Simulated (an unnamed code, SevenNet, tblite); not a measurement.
# Ladder of methods for the lattice constant a of rock-salt MgSe

Reference value: 5.46 Å (measured, room temperature, no zero-point or thermal correction; as tabulated in Lucero et al. (2012), arXiv:1111.4515).

**Question.** What do GFN2-xTB, SevenNet-0, LDA, PBE, rVV10, HSE06, Hartree–Fock give, and how far is each from the reference?

**Answer.** 
```
level (code)           value (Å)  difference (%)
---------------------  ---------  --------------
GFN2-xTB (tblite)          5.660           +3.66
SevenNet-0                 5.513           +0.97
LDA (unnamed code)               5.391           -1.26
PBE (unnamed code)               5.508           +0.88
rVV10 (unnamed code)             5.532           +1.32
HSE06 (unnamed code)             5.465           +0.09
Hartree–Fock (unnamed code)      5.572           +2.05
```

The reference is not for a static lattice or low temperature, so close values are not ranked against it. Off by more than 1.25 %, or 1.75 % on the side where a correction would as a rule narrow the miss (bounds picked here): GFN2-xTB (+3.66 %), Hartree–Fock (+2.05 %), rVV10 (+1.32 %).

The measured value isn't corrected to a static lattice, so vibrations enter the comparison. A static lattice is as a rule a little smaller than the measured one.  GFN2-xTB: the method was fitted mainly to molecules. GFN2-xTB: the run uses a supercell at the zone centre in place of a k mesh. Cutoffs and k meshes differ between the levels. The unnamed code's density-functional and Hartree–Fock values are scalar-relativistic unless marked +SOC, with PAW data made under PBE.

Machine-learned potentials (SevenNet-0) are trained on DFT data: a solid inside that data is no test of them.

Differences are worked out from the printed values.

The unnamed code is a first-principles code.
